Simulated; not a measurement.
# AlH+ (doublet): one geometry, many settings at distance Al1–H2 = 3.063 Å

What do other methods and options give for AlH+ (doublet) at this geometry, and how long do they take?

Program: an electronic-structure code, Gaussian basis. Level of theory: the settings change from run to run. These are calculated values, not measurements.

27 further runs of the same task are left out: 4 for a known fault of the program, 17 that didn't finish, 6 set aside as unsound or not needed.

## (1) The geometry

The geometry derives from a PBE0/def2-TZVP stationary point (not a proven minimum). One bond is set to the value named and the two fragments are kept rigid.

2 atoms, charge 1, spin multiplicity 2.

Atoms are counted from 1 here; the program's logs count them from 0.

No contacts short enough for the rule that draws bonds.

## (2) NEVPT4(SD)(5,4)/STO-3G

File in.yaml:

```yaml
crystal:
  periodic: [false, false, false]
  atoms:
    - {symbol: Al, position_ang: [0.000000, 0.000000, 0.000000]}
    - {symbol: H, position_ang: [0.000000, 0.000000, 3.063000]}
basis:
  gaussian: {orbitals: STO-3G}
total_charge: 1
magnetization: {spin_polarized: false, initial_magnetization: 1}
correlation: {method: fic_nevpt4_sd, electrons: all, active_space: {window: {electrons: 5, orbitals: 4}}}
scf: {lower_state_search: full}
```

On the command line:

```console
dft run in.yaml --threads 1 --pin off --events-out ev --progress --plain --max-ram 2393MiB
```

Output:

```text
Functional definition: HF
  name "HF"
  cite "Fock, Z. Phys. 61, 126 (1930) doi:10.1007/BF01340294"
  parent pbe
  exchange = exact_x
  correlation = 0
101 factors; integrals over basis functions are off by at most 1.9e-5 eV
mean field evaluation 1: about -6512.7702 eV, gradient 3.4e0 eV
mean field evaluation 2: about -6512.7719 eV, gradient 3.4e0 eV
mean field evaluation 4: about -6512.9601 eV, gradient 1.9e-1 eV
mean field evaluation 8: about -6512.9604 eV, gradient 3.4e-4 eV
mean field evaluation 16: about -6510.9214 eV, gradient 1.1e1 eV
mean field evaluation 32: about -6507.9354 eV, gradient 1.4e1 eV
mean field -6512.96039197 eV, -239.3468797618 hartree, gradient 1.8e-6 eV, S^2 0.750000; 3 other end points of the search recorded, 0 dependent functions left out
reference -6512.96039197 eV, -239.3468797618 hartree; 7, 6 occupied and 3, 4 virtual orbitals, 101 factors
state -6513.36952849 eV, -239.3619152516 hartree
state -6513.36952849 eV, -239.3619152516 hartree; corrected -6514.05434779 eV, -239.3870818965 hartree
Total energy: -6514.05434779 eV, -239.3870818965 hartree
```

It took 0.3 s on 1 thread of Arm Neoverse V2, shared host.

From the report: 12 determinants; active occupations 2.00, 1.96, 1.00, 0.04.

## (3) CISD/def2-mTZVP

File in.yaml:

```yaml
crystal:
  periodic: [false, false, false]
  atoms:
    - {symbol: Al, position_ang: [0.000000, 0.000000, 0.000000]}
    - {symbol: H, position_ang: [0.000000, 0.000000, 3.063000]}
basis:
  gaussian: {orbitals: def2-mTZVP}
total_charge: 1
magnetization: {spin_polarized: false, initial_magnetization: 1}
correlation: {active_space: {ras: {orbitals: [6, 1, 18], electrons: 13, max_holes: 2, max_particles: 2}, fixed_orbitals: true}}
```

The command is unchanged.

Output:

```text
Functional definition: HF
  name "HF"
  cite "Fock, Z. Phys. 61, 126 (1930) doi:10.1007/BF01340294"
  parent pbe
  exchange = exact_x
  correlation = 0
229 factors; integrals over basis functions are off by at most 1.7e-4 eV
mean field evaluation 1: about -6589.1786 eV, gradient 4.8e0 eV
mean field evaluation 2: about -6589.1788 eV, gradient 4.8e0 eV
mean field evaluation 4: about -6589.7207 eV, gradient 5.1e-1 eV
mean field evaluation 8: about -6589.7245 eV, gradient 5.7e-4 eV
mean field -6589.72449134 eV, -242.1679083810 hartree, gradient 8.1e-7 eV, S^2 0.750000; 0 other end points of the search recorded, 0 dependent functions left out
reference -6589.72449134 eV, -242.1679083810 hartree; 7, 6 occupied and 18, 19 virtual orbitals, 229 factors
state -6592.71096440 eV, -242.2776592416 hartree
Total energy: -6592.71096440 eV, -242.2776592416 hartree
```

Run time: 0.69 s. Hardware: 1 thread of Arm Neoverse V2, shared host.

From the report: 8,975 determinants.

## (4) MRCISD+Q(relaxed)(1,5)/aug-cc-pVDZ

File in.yaml:

```yaml
crystal:
  periodic: [false, false, false]
  atoms:
    - {symbol: Al, position_ang: [0.000000, 0.000000, 0.000000]}
    - {symbol: H, position_ang: [0.000000, 0.000000, 3.063000]}
basis:
  gaussian: {orbitals: aug-cc-pVDZ}
total_charge: 1
magnetization: {spin_polarized: false, initial_magnetization: 1}
correlation: {method: fic_mrcisd_q_relaxed, electrons: valence, active_space: {window: {electrons: 1, orbitals: 5}, states: [{multiplicity: 2, weights: [1, 1]}], root: 0}}
accuracy: high
```

Same command.

Output, shortened:

```text
Functional definition: HF
  name "HF"
  cite "Fock, Z. Phys. 61, 126 (1930) doi:10.1007/BF01340294"
  parent pbe
[...]
624 factors; integrals over basis functions are off by at most 3.4e-9 eV
[...]
mean field -6589.74852198 eV, -242.1687914909 hartree, gradient 1.1e-8 eV, S^2 0.750000; 0 other end points of the search recorded, 0 dependent functions left out
reference -6589.74852198 eV, -242.1687914909 hartree; 7, 6 occupied and 29, 30 virtual orbitals, 624 factors
state -6589.40771937 eV, -242.1562672257 hartree
state -6582.33710056 eV, -241.8964267772 hartree
contracted CI cycle   1: correlation 0.00000000 eV, 0.0000000000 hartree, residual 5.37e0 eV
contracted CI cycle   2: correlation -1.20136412 eV, -0.0441493172 hartree, residual 2.48e0 eV
contracted CI cycle   3: correlation -1.38367130 eV, -0.0508489824 hartree, residual 9.96e-1 eV
contracted CI cycle   4: correlation -1.41531013 eV, -0.0520116880 hartree, residual 2.36e-1 eV
[...]
contracted CI cycle 186: correlation -1.10558889 eV, -0.0406296423 hartree, residual 1.45e-6 eV
contracted CI cycle 187: correlation -1.10558889 eV, -0.0406296423 hartree, residual 3.03e-7 eV
contracted CI cycle 188: correlation -1.10558889 eV, -0.0406296423 hartree, residual 3.36e-7 eV
contracted CI cycle 189: correlation -1.10558889 eV, -0.0406296423 hartree, residual 2.73e-7 eV
contracted CI cycle 190: correlation -1.10558889 eV, -0.0406296423 hartree, residual 2.04e-7 eV
contracted CI cycle 191: correlation -1.10558889 eV, -0.0406296423 hartree, residual 1.79e-7 eV
contracted CI cycle 192: correlation -1.10558889 eV, -0.0406296423 hartree, residual 8.69e-8 eV
contracted CI cycle 193: correlation -1.10558889 eV, -0.0406296423 hartree, residual 1.20e-7 eV
contracted CI cycle 194: correlation -1.10558889 eV, -0.0406296423 hartree, residual 6.69e-8 eV
state -6582.33710056 eV, -241.8964267772 hartree; corrected -6584.04610191 eV, -241.9592314186 hartree
WARN: 3 active orbitals are nearly empty or full. The corrections depend on them more than the energy does, and are more stable in an active space without them
Total energy: -6590.96027605 eV, -242.2133226316 hartree
```

Run time: 3.3 s. Hardware: 1 thread of Arm Neoverse V2, shared host.

From the report: 3 determinants; active occupations (of the averaged states) 0.50, 0.50, 0.00, 0.00, 0.00. The report marks this result as in doubt.

## (5) HF/def2-mTZVP

File in.yaml:

```yaml
crystal:
  periodic: [false, false, false]
  atoms:
    - {symbol: Al, position_ang: [0.000000, 0.000000, 0.000000]}
    - {symbol: H, position_ang: [0.000000, 0.000000, 3.063000]}
basis:
  gaussian: {orbitals: def2-mTZVP}
total_charge: 1
magnetization: {spin_polarized: true, initial_magnetization: 1}
hamiltonian: {xc: hf}
accuracy: high
output: {orbitals: {seedname: orbitals}}
```

Same command.

Output:

```text
Functional definition: HF
  name "HF"
  cite "Fock, Z. Phys. 61, 126 (1930) doi:10.1007/BF01340294"
  parent pbe
  exchange = exact_x
  correlation = 0
365 factors; integrals over basis functions are off by at most 3.6e-9 eV
mean field evaluation 1: about -6589.2475 eV, gradient 4.4e0 eV
mean field evaluation 2: about -6589.2476 eV, gradient 4.4e0 eV
mean field evaluation 4: about -6589.7276 eV, gradient 2.7e-1 eV
mean field evaluation 8: about -6589.7289 eV, gradient 1.3e-3 eV
mean field evaluation 16: about -6589.4470 eV, gradient 1.7e0 eV
mean field -6589.72894474 eV, -242.1680720404 hartree, gradient 3.2e-8 eV, S^2 0.754415; 0 other end points of the search recorded, 0 dependent functions left out
reference -6589.72894474 eV, -242.1680720404 hartree; 7, 6 occupied and 18, 19 virtual orbitals, 365 factors
Total energy: -6589.72894474 eV, -242.1680720404 hartree
```

It took 0.12 s on 1 thread of Arm Neoverse V2, shared host.

From the report: ⟨S²⟩ of the determinant 0.754 (pure doublet: 0.75).

## (6) CCSDTQ on ROHF/def2-mTZVP

File in.yaml:

```yaml
crystal:
  periodic: [false, false, false]
  atoms:
    - {symbol: Al, position_ang: [0.000000, 0.000000, 0.000000]}
    - {symbol: H, position_ang: [0.000000, 0.000000, 3.063000]}
basis:
  gaussian: {orbitals: def2-mTZVP}
total_charge: 1
magnetization: {spin_polarized: false, initial_magnetization: 1}
correlation: {method: ccsdtq, electrons: outside_noble_gas}
scf: {omitted_lower_state_checks: [cluster_reference]}
output: {forces: true}
```

Same command.

Output, shortened:

```text
Functional definition: HF
  name "HF"
  cite "Fock, Z. Phys. 61, 126 (1930) doi:10.1007/BF01340294"
  parent pbe
[...]
353 factors; integrals over basis functions are off by at most 3.8e-8 eV
[...]
mean field -6589.72449951 eV, -242.1679086814 hartree, gradient 8.2e-7 eV, S^2 0.750000; 0 other end points of the search recorded, 0 dependent functions left out
5 core orbitals not correlated: weight in the atoms' cores, before any rotation towards them, 1.000 or more for the frozen orbitals, at most 0.000 for the correlated occupied ones
reference -6589.72449951 eV, -242.1679086814 hartree; 2, 1 occupied and 18, 19 virtual orbitals, 353 factors
second order -0.69151711 eV of doubles, -0.00107582 eV of singles
cycle   1  -0.90681929 eV  change   -2.1e-1 eV  update   5.7e-2
[...]
cycle  12  -1.05991333 eV  change    4.7e-8 eV  update   3.2e-7
[...]
Total energy: -6590.78441285 eV, -242.2068597781 hartree
Atom 0 at     0.000000     0.000000     0.000000 Å, force    -0.000000     0.000000    -0.040190 eV/Å
Atom 1 at     0.000000     0.000000     3.063000 Å, force     0.000000     0.000000     0.040190 eV/Å
Dipole moment:     0.000000    -0.000000    -0.172679 e Å
Checks for a lower state left out: cluster_reference
```

Wall time 29 s (1 thread of Arm Neoverse V2, shared host).

From the report: correlation -1.0599 eV; T1 0.010; largest double amplitude 0.10.

## (7) The runs in one table

 † marks a result that the program doubts.

| level | correlated | functions | energy (eV) | time |
| --- | --- | --- | --- | --- |
| NEVPT4(SD)(5,4)/STO-3G | all | 10 | -6514.0543 | 0.3 s |
| CISD/def2-mTZVP | all | 25 | -6592.7110 | 0.69 s |
| MRCISD+Q(relaxed)(1,5)/aug-cc-pVDZ (lowest root of an average) † | valence | 36 | -6590.9603 | 3.3 s |
| HF/def2-mTZVP |  | 25 | -6589.7289 | 0.12 s |
| CCSDTQ on ROHF/def2-mTZVP | outside noble gas | 25 | -6590.7844 | 29 s |

## (8) What came out

```
quantity                            value
    runs                                5
quickest            HF/def2-mTZVP, 0.12 s
 slowest  CCSDTQ on ROHF/def2-mTZVP, 29 s
```

**Reading.** Total energies in different bases, with other cores or another treatment of relativity can't be set against each other. CCSDTQ on ROHF/def2-mTZVP took 238 times as long as HF/def2-mTZVP; the jobs differ in more than the method.
